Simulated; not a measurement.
# CO (singlet): correlated methods under varied settings


The runs use an electronic-structure code, Gaussian basis; the settings change from run to run.

### 1 What is computed

The geometry is a PBE0/def2-TZVP stationary point (not a proven minimum).

2 atoms, charge 0, spin multiplicity 1.

Atoms are counted from 1 here; the program's logs count them from 0.

Bond lengths: O1–C2 1.123 Å.

### 2 CCSD(T)/def2-SVPD

The input, in.yaml:

```yaml
crystal:
  periodic: [false, false, false]
  atoms:
    - {symbol: O, position_ang: [0.000000, 0.000000, 0.000000]}
    - {symbol: C, position_ang: [0.000000, 0.000000, 1.123387]}
basis:
  gaussian: {orbitals: def2-SVPD}
magnetization: {spin_polarized: true, initial_magnetization: 0}
hamiltonian: {xc: {name: PBE}}
correlation: {method: ccsd_t, electrons: valence}
scf: {lower_state_search: light}
```

The run is started by

```console
> dft run in.yaml --threads 1 --pin off --events-out ev --progress --plain --max-ram 2176MiB
```

Output:

```text
Functional definition: PBE
  name "PBE"
  cite "Perdew, Burke & Ernzerhof, Phys. Rev. Lett. 77, 3865 (1996) doi:10.1103/PhysRevLett.77.3865"
  parent pbe
  parameter kappa = 0.804
  parameter beta = 0.06672455060314922
  exchange = pbe_x(kappa = kappa, mu = beta*pi^2/3)
  correlation = pbe_c(beta = beta)
425 factors; integrals over basis functions are off by at most 1.3e-3 eV
mean field evaluation 1: about -3075.6635 eV, gradient 2.5e1 eV
mean field evaluation 2: about -3075.6628 eV, gradient 2.5e1 eV
mean field evaluation 4: about -3077.1642 eV, gradient 1.2e1 eV
mean field evaluation 8: about -3077.7753 eV, gradient 3.4e-2 eV
mean field -3077.77526428 eV, -113.1061547712 hartree, gradient 1.3e-6 eV, S^2 0.000000; 0 other end points of the search recorded, 0 dependent functions left out
2 core orbitals not correlated: weight in the atoms' cores, before any rotation towards them, 1.000 or more for the frozen orbitals, at most 0.000 for the correlated occupied ones
reference -3064.98418548 eV, -112.6360912956 hartree; 5, 5 occupied and 36, 36 virtual orbitals, 425 factors
second order -8.56818448 eV of doubles, -0.34206504 eV of singles
cycle   1  -8.14066119 eV  change    7.5e-1 eV  update   1.1e-1
cycle   2  -8.50639504 eV  change   -3.7e-1 eV  update   4.1e-2
cycle   3  -8.58358310 eV  change   -7.7e-2 eV  update   1.0e-2
cycle   4  -8.58353568 eV  change    4.7e-5 eV  update   2.6e-3
cycle   5  -8.58421312 eV  change   -6.8e-4 eV  update   6.6e-4
cycle   6  -8.58396047 eV  change    2.5e-4 eV  update   1.4e-4
cycle   7  -8.58397955 eV  change   -1.9e-5 eV  update   3.6e-5
cycle   8  -8.58399968 eV  change   -2.0e-5 eV  update   1.2e-5
cycle   9  -8.58399172 eV  change    8.0e-6 eV  update   3.8e-6
perturbative correction -0.38103915 eV, -0.0140029306 hartree
Total energy: -3073.94921636 eV, -112.9655501037 hartree
```

Run time: 0.87 s. Hardware: 1 thread of Intel Xeon Platinum 8488C, shared host.

From the report: ⟨S²⟩ of the determinant 0.000 (pure singlet: 0.00); correlation -8.9650 eV; T1 0.010; largest double amplitude 0.05. The orbitals are Kohn-Sham ones, so correlation energy and T1 don't compare with those on Hartree-Fock orbitals.

### 3 MP2 on RHF/pcseg-2

The input, in.yaml:

```yaml
crystal:
  periodic: [false, false, false]
  atoms:
    - {symbol: O, position_ang: [0.000000, 0.000000, 0.000000]}
    - {symbol: C, position_ang: [0.000000, 0.000000, 1.123387]}
basis:
  gaussian: {orbitals: pcseg-2}
magnetization: {spin_polarized: false}
correlation: {method: mp2, electrons: outside_noble_gas}
scf: {lower_state_search: off}
output: {forces: true}
```

Launched as before.

Output, shortened:

```text
Functional definition: HF
  name "HF"
  cite "Fock, Z. Phys. 61, 126 (1930) doi:10.1007/BF01340294"
  parent pbe
[...]
367 factors; integrals over basis functions are off by at most 1.2e-3 eV
[...]
mean field -3068.87185889 eV, -112.7789606580 hartree, gradient 2.1e-6 eV, S^2 0.000000; 0 other end points of the search recorded, 0 dependent functions left out
2 core orbitals not correlated: weight in the atoms' cores, before any rotation towards them, 1.000 or more for the frozen orbitals, at most 0.000 for the correlated occupied ones
reference -3068.87185889 eV, -112.7789606580 hartree; 5, 5 occupied and 53, 53 virtual orbitals, 367 factors
second order -9.43424465 eV of doubles, -0.00000000 eV of singles
[...]
Total energy: -3078.30610353 eV, -113.1256627541 hartree
Atom 0 at     0.000000     0.000000     0.000000 Å, force     0.000000     0.000000    -1.565100 eV/Å
Atom 1 at     0.000000     0.000000     1.123387 Å, force    -0.000000    -0.000000     1.565100 eV/Å
Dipole moment:    -0.000000     0.000000    -0.060407 e Å
Checks for a lower state left out: starts, cluster_reference, orbital_swaps, neighbouring_geometries, increment
```

Run time: 0.33 s. Hardware: 1 thread of Intel Xeon Platinum 8488C, shared host.

### 4 CCSDT(Q)/B on RHF/def2-mTZVP

The input, in.yaml:

```yaml
crystal:
  periodic: [false, false, false]
  atoms:
    - {symbol: O, position_ang: [0.000000, 0.000000, 0.000000]}
    - {symbol: C, position_ang: [0.000000, 0.000000, 1.123387]}
basis:
  gaussian: {orbitals: def2-mTZVP}
magnetization: {spin_polarized: false}
correlation: {method: ccsdt_q_b, electrons: outside_noble_gas, diis_vectors: 12}
scf: {lower_state_search: full}
```

Same command.

Output, shortened:

```text
Functional definition: HF
  name "HF"
  cite "Fock, Z. Phys. 61, 126 (1930) doi:10.1007/BF01340294"
  parent pbe
[...]
654 factors; integrals over basis functions are off by at most 1.3e-7 eV
[...]
mean field -3068.86266573 eV, -112.7786228158 hartree, gradient 2.3e-6 eV, S^2 0.000000; 0 other end points of the search recorded, 0 dependent functions left out
2 core orbitals not correlated: weight in the atoms' cores, before any rotation towards them, 1.000 or more for the frozen orbitals, at most 0.000 for the correlated occupied ones
reference -3068.86266573 eV, -112.7786228158 hartree; 5, 5 occupied and 36, 36 virtual orbitals, 654 factors
second order -8.29417962 eV of doubles, -0.00000000 eV of singles
cycle   1  -8.02363099 eV  change    2.7e-1 eV  update   1.1e-1
[...]
cycle  13  -8.79032657 eV  change   -5.8e-7 eV  update   2.6e-7
perturbative correction -0.02155175 eV, -0.0007920121 hartree
Total energy: -3077.67454405 eV, -113.1024533710 hartree
```

Wall time 5 s (1 thread of Intel Xeon Platinum 8488C, shared host); peak memory 0.26 GiB.

From the report: correlation -8.8119 eV; T1 0.018; largest double amplitude 0.07.

### 5 CCSDTQ on UHF/STO-3G

The input, in.yaml:

```yaml
crystal:
  periodic: [false, false, false]
  atoms:
    - {symbol: O, position_ang: [0.000000, 0.000000, 0.000000]}
    - {symbol: C, position_ang: [0.000000, 0.000000, 1.123387]}
basis:
  gaussian: {orbitals: STO-3G, fitting: {mean_field: def2-universal-jkfit}}
magnetization: {spin_polarized: true, initial_magnetization: 0}
correlation: {method: ccsdtq, electrons: outside_noble_gas}
output: {forces: true}
```

Same command.

Output, shortened:

```text
Functional definition: HF
  name "HF"
  cite "Fock, Z. Phys. 61, 126 (1930) doi:10.1007/BF01340294"
  parent pbe
[...]
152 factors; integrals over basis functions are off by at most 5.1e-3 eV
[...]
mean field -3026.56429388 eV, -111.2241863213 hartree, gradient 1.3e-6 eV, S^2 0.000000; 0 other end points of the search recorded, 0 dependent functions left out
2 core orbitals not correlated: weight in the atoms' cores, before any rotation towards them, 1.000 or more for the frozen orbitals, at most 0.000 for the correlated occupied ones
reference -3026.56429388 eV, -111.2241863213 hartree; 5, 5 occupied and 3, 3 virtual orbitals, 152 factors
second order -3.45680779 eV of doubles, -0.00000000 eV of singles
cycle   1  -3.28635068 eV  change    1.7e-1 eV  update   1.1e-1
[...]
cycle  12  -3.73747267 eV  change    4.3e-8 eV  update   2.4e-7
[...]
Total energy: -3030.30176655 eV, -111.3615359084 hartree
Atom 0 at     0.000000     0.000000     0.000000 Å, force    -0.000000    -0.000000    -9.457861 eV/Å
Atom 1 at     0.000000     0.000000     1.123387 Å, force     0.000000     0.000000     9.457861 eV/Å
Dipole moment:     0.000000    -0.000000    -0.131507 e Å
```

Wall time 41 s (1 thread of Intel Xeon Platinum 8488C, shared host); peak memory 0.32 GiB.

From the report: ⟨S²⟩ of the determinant 0.000 (pure singlet: 0.00); correlation -3.7375 eV; T1 0.015; largest double amplitude 0.12.

### 6 All runs side by side

```
                              level         correlated  functions  energy (eV)    time
CCSD(T)/def2-SVPD (on PBE orbitals)            valence         43   -3073.9492  0.87 s
                 MP2 on RHF/pcseg-2  outside noble gas         60   -3078.3061  0.33 s
       CCSDT(Q)/B on RHF/def2-mTZVP  outside noble gas         43   -3077.6745     5 s
               CCSDTQ on UHF/STO-3G  outside noble gas         10   -3030.3018    41 s
```

### 7 Outcome

| quantity | value |
| --- | --- |
| runs | 4 |
| quickest | MP2 on RHF/pcseg-2, 0.33 s |
| slowest | CCSDTQ on UHF/STO-3G, 41 s |

**Reading.** Total energies in different bases or with other cores can't be set against each other. CCSDTQ on UHF/STO-3G took 124 times as long as MP2 on RHF/pcseg-2.
